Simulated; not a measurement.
System: zinc-blende CuCl. Method: r²SCAN-D4 (PAW).

Settings: plane-wave cutoff 560 eV, 12×12×12 k mesh, Fermi–Dirac smearing 0.01 eV, no spin polarisation, scalar-relativistic PAW data made under PBE.

The direct gap at Γ against volume; x = 100 ln(V/18.940 Å³). One gap is withheld.

| V (Å³/atom) | x | gap (eV) |
|---|---|---|
| 17.804 | -6.19 | 1.150 |
| 18.183 | -4.08 | 1.098 |
| 18.562 | -2.02 | 1.049 |
| 18.940 | 0.00 | 1.003 |
| 19.319 | 1.98 | 0.960 |
| 19.698 | 3.92 | 0.919 |
| 20.077 | 5.83 | ? |

**Question.** Fit a straight line to the rows shown, give the volume deformation potential and predict the withheld gap.

**Answer.** Means of the 6 rows: x̄ = -1.065, ȳ = 1.0298 eV. Σ(x − x̄)(y − ȳ) = -1.6334 and Σ(x − x̄)² = 71.524, so the slope is -0.0228 eV per unit of x, and dE_g/d ln V = -2.3 eV. At x = 5.83: 1.0298 + (-0.0228) × (5.83 − (-1.065)) = 0.873 eV. The run gives 0.882 eV, 0.009 eV above the line, as the curve bends the same way over all rows.

Measured, for comparison: band gap 3.39 eV (2 K, zero-point motion not removed; as tabulated in arXiv:1206.3780). Computed (rounded) less measured: band gap -2.39 eV.

The program is an electronic-structure code.
